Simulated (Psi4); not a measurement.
# C4H5N ((Z)-2-Butenenitrile) at r2SCAN/6-31G(d) (spherical functions)

Aim: the vertical singlet–triplet gap of C4H5N ((Z)-2-Butenenitrile) at r2SCAN/6-31G* (spherical functions), from 2 runs. 

Program for the calculation: Psi4 1.11.

**What was measured.**

From NIST CCCBDB, for the gas: dipole moment 4.08 D.

How close the calculation comes is told below.

**1. Starting point**

The species is C4H5N (10 atoms), meant as a singlet with charge 0. As SMILES, `C/C=C\C#N`. Geometry: relaxed at PBE0-D4/def2-TZVP.

Bond lengths: C1–C2 1.482 Å, C2–C3 1.335 Å, C3–C4 1.422 Å, C4–N5 1.153 Å, C1–H6 1.090 Å, C1–H7 1.094 Å, C1–H8 1.094 Å, C2–H9 1.087 Å, C3–H10 1.084 Å. Some angles: C1–C2–C3 125.9°, C2–C3–C4 122.8°, C3–C4–N5 179.4°, C1–C2–H9 117.0°, C3–C2–H9 117.1°, C2–C1–H6 112.1°, C2–C1–H7 110.3°, C2–C1–H8 110.3°, C2–C3–H10 121.1°, C4–C3–H10 116.1°.

**2. A single-point energy at r2SCAN/6-31G(d) (spherical functions)**

c4h5n.json

```json
{
 "schema_name": "qcschema_input",
 "schema_version": 1,
 "molecule": {
  "schema_name": "qcschema_molecule",
  "schema_version": 2,
  "symbols": ["C", "C", "C", "C", "N", "H", "H", "H", "H", "H"],
  "geometry": [-1.65228204, -1.70719748, 0.62245689, 0.94399379, -0.70067265, 0.9273264, 1.89036863, 1.32883651, -0.23419376, 0.46472145, 2.81353764, -1.96106329, -0.67189212, 4.0316551, -3.36418493, -2.7682598, -0.58541826, -0.69698769, -1.58931636, -3.66066407, -0.05351704, -2.62428157, -1.74879035, 2.4474032, 2.18896426, -1.70714079, 2.21326613, 3.81800266, 1.93581654, 0.09949408],
  "molecular_charge": 0,
  "molecular_multiplicity": 1,
  "fix_symmetry": "c1",
  "fix_com": true,
  "fix_orientation": true
 },
 "driver": "energy",
 "model": {
  "method": "r2scan",
  "basis": "6-31G*"
 },
 "keywords": {
  "puream": true,
  "e_convergence": 1e-09,
  "d_convergence": 1e-08,
  "scf_type": "pk",
  "dft_radial_points": 99,
  "dft_spherical_points": 590,
  "scf_properties": ["DIPOLE", "MAYER_INDICES", "LOWDIN_CHARGES"]
 }
}
```

The run is started by

```sh
$ psi4 --qcschema c4h5n.json -n 1 --memory 2200MB
```

stdout:

```text
[...]
  Running in c1 symmetry.
[...]
  Nuclear repulsion =  142.540530482370741
[...]
  Multiplicity = 1
[...]
  Nalpha       = 18
  Nbeta        = 18
[...]
    Number of basis functions: 80
[...]
   @RKS iter   1:  -209.69734309223361   -3.65838e-01   9.58683e-03 ADIIS/DIIS
[...]
   @RKS iter  13:  -210.01417830973327   -1.81899e-12   1.70691e-09 DIIS
[...]
    Orbital Energies [Eh]
    ---------------------
    Doubly Occupied:
       1A    -14.171194     2A    -10.087171     3A    -10.086219
       4A    -10.081035     5A    -10.055171     6A     -0.869296
       7A     -0.796327     8A     -0.699044     9A     -0.592462
      10A     -0.484845    11A     -0.455400    12A     -0.407512
      13A     -0.373030    14A     -0.359498    15A     -0.340778
      16A     -0.317160    17A     -0.302670    18A     -0.250999
[...]
  @RKS Final Energy:  -210.01417830973327
   => Energetics <=
    Nuclear Repulsion Energy =            142.5405304823707411
    One-Electron Energy =                -563.8655953446265130
    Two-Electron Energy =                 241.5990327805913580
    DFT Exchange-Correlation Energy =     -30.2881462280688680
    Empirical Dispersion Energy =           0.0000000000000000
    VV10 Nonlocal Energy =                  0.0000000000000000
    Total Energy =                       -210.0141783097332677
[...]
 Multipole Moments:
 ------------------------------------------------------------------------------------
     Multipole            Electronic (a.u.)      Nuclear  (a.u.)        Total (a.u.)
 ------------------------------------------------------------------------------------
 L = 1.  Multiply by 2.5417464519 to convert [e a0] to [Debye]
 Dipole X            :         -3.6997040            4.2026753            0.5029713
 Dipole Y            :        -34.0077733           32.8624129           -1.1453604
 Dipole Z            :         24.4974068          -23.4124784            1.0849284
 Magnitude           :                                                    1.6558685
[...]
```

The result, in JSON:

```text
{
 "driver": "energy",
 "model": {
  "method": "r2scan",
  "basis": "6-31G*"
 },
 "success": true,
 "return_result": -210.01417830973327,
 "properties": {
  "calcinfo_nbasis": 80,
  "calcinfo_nmo": 80,
  "calcinfo_nalpha": 18,
  "calcinfo_nbeta": 18,
  "calcinfo_natom": 10,
  "nuclear_repulsion_energy": 142.54053048237074,
  "return_energy": -210.01417830973327,
  "scf_one_electron_energy": -563.8655953446265,
  "scf_two_electron_energy": 241.59903278059136,
  "scf_xc_energy": -30.288146228068868,
  "scf_dipole_moment": [0.5029713152276081, -1.1453604494695568, 1.0849284077181665],
  "scf_total_energy": -210.01417830973327,
  "scf_iterations": 13
 }
}
```

It took 30 s on 1 thread of AMD EPYC 9R45 (Zen 5), shared host; peak memory 1.2 GiB.

**3. The triplet: energy and forces at U-r2SCAN/6-31G(d) (spherical functions)**

c4h5n_ase.py

```python
import numpy as np
from ase.calculators.psi4 import Psi4
from ase import Atoms

mol = Atoms(['C', 'C', 'C', 'C', 'N', 'H', 'H', 'H', 'H', 'H'], positions=[
    [-0.874350, -0.903410, 0.329390],
    [0.499540, -0.370780, 0.490720],
    [1.000340, 0.703190, -0.123930],
    [0.245920, 1.488860, -1.037750],
    [-0.355550, 2.133460, -1.780250],
    [-1.464900, -0.309790, -0.368830],
    [-0.841030, -1.937140, -0.028320],
    [-1.388710, -0.925420, 1.295110],
    [1.158350, -0.903380, 1.171210],
    [2.020400, 1.024390, 0.052650],
])
calc = Psi4(atoms=mol, method='r2scan', basis='6-31G*', memory='2200MB', num_threads=1, charge=0, multiplicity=3, label='calc', reference='uks')
calc.psi4.set_options({'puream': True, 'e_convergence': 1e-09, 'd_convergence': 1e-08, 'scf_type': 'pk', 'dft_radial_points': 99, 'dft_spherical_points': 590, 'maxiter': 100})
mol.calc = calc

forces = mol.get_forces()
print(f'energy: {mol.get_potential_energy():.6f} eV')
print('forces / eV A^-1')
print(np.round(forces, 5))
```

The run is started by

```sh
$ python c4h5n_ase.py
```

calc.dat:

```text
[...]
  Running in c1 symmetry.
[...]
  Nuclear repulsion =  142.540530378907960
[...]
  Multiplicity = 3
[...]
  Nalpha       = 19
  Nbeta        = 17
[...]
    Number of basis functions: 80
[...]
   @UKS iter   1:  -209.56754724161129   -2.36042e-01   9.39250e-03 ADIIS/DIIS
[...]
   @UKS iter  16:  -209.88246595989736   -1.56319e-12   9.30748e-09 DIIS
[...]
   @S^2 Observed:                2.019807796E+00
[...]
  @UKS Final Energy:  -209.88246595989736
   => Energetics <=
    Nuclear Repulsion Energy =            142.5405303789079596
    One-Electron Energy =                -563.6573372408852265
    Two-Electron Energy =                 241.5825590047309106
    DFT Exchange-Correlation Energy =     -30.3482181026510389
    Empirical Dispersion Energy =           0.0000000000000000
    VV10 Nonlocal Energy =                  0.0000000000000000
    Total Energy =                       -209.8824659598973597
  UHF NO Occupations:
  HONO-2 :   17  A 1.9946234
  HONO-1 :   18  A 1.0000000
[...]
 Multipole Moments:
 ------------------------------------------------------------------------------------
     Multipole            Electronic (a.u.)      Nuclear  (a.u.)        Total (a.u.)
 ------------------------------------------------------------------------------------
 L = 1.  Multiply by 2.5417464519 to convert [e a0] to [Debye]
 Dipole X            :          1.3961887           -0.8290765            0.5671122
 Dipole Y            :          4.5372727           -5.5089214           -0.9716487
 Dipole Z            :         -2.8946149            3.8731559            0.9785410
 Magnitude           :                                                    1.4910599
[...]
  -Total Gradient:
     Atom            X                  Y                   Z
    ------   -----------------  -----------------  -----------------
       1       -0.007492089899    -0.004486540802     0.000322687425
       2        0.055007055855     0.135989267549    -0.081323246522
       3       -0.032842861822    -0.151967917011     0.102723494985
       4       -0.071475819307     0.065430481742    -0.079683285749
       5        0.047691295389    -0.049191229796     0.057403770404
       6        0.002616954566    -0.001304563391     0.002082243281
       7        0.002728893800     0.005444849740     0.001751303105
       8        0.004973102792     0.001279148603    -0.003692342463
       9        0.000782997518     0.001904225394    -0.001131240196
      10       -0.002167519857    -0.002902310749     0.001323335634
[...]
```

Standard output:

```text
energy: -5711.192801 eV
forces / eV A^-1
[[ 0.38526  0.23071 -0.01659]
 [-2.82858 -6.99285  4.18181]
 [ 1.68885  7.8145  -5.28225]
 [ 3.67543 -3.36457  4.09748]
 [-2.45238  2.52951 -2.95182]
 [-0.13457  0.06708 -0.10707]
 [-0.14033 -0.27999 -0.09006]
 [-0.25573 -0.06578  0.18987]
 [-0.04026 -0.09792  0.05817]
 [ 0.11146  0.14924 -0.06805]]
```

Run time: 65 s. Hardware: 1 thread of AMD EPYC 9R45 (Zen 5), shared host; peak memory 1.2 GiB.

**4. Results**

At r2SCAN/6-31G* (spherical functions):

| quantity | value |
| --- | --- |
| singlet: total energy | -210.01418 Eh |
| singlet: dipole moment | 4.21 D |
| singlet: HOMO energy | -6.83 eV |
| singlet: LUMO energy | -1.85 eV |
| singlet: HOMO–LUMO gap | 4.98 eV |
| triplet: total energy | -209.88247 Eh |
| triplet: dipole moment | 3.79 D |
| triplet: HOMO energy (highest over α and β) | -3.20 eV |
| triplet: ⟨S²⟩ | 2.020 |
| triplet: largest force on an atom | 9.582 eV/Å |
| vertical energy of the triplet above the singlet | 3.584 eV |

**Reading.** At this shape the triplet lies 3.58 eV (83 kcal/mol) above the singlet. At r2SCAN/6-31G*: The measured dipole moment is 4.08 D (NIST CCCBDB); the computed value is 0.13 D (3 %) too high.
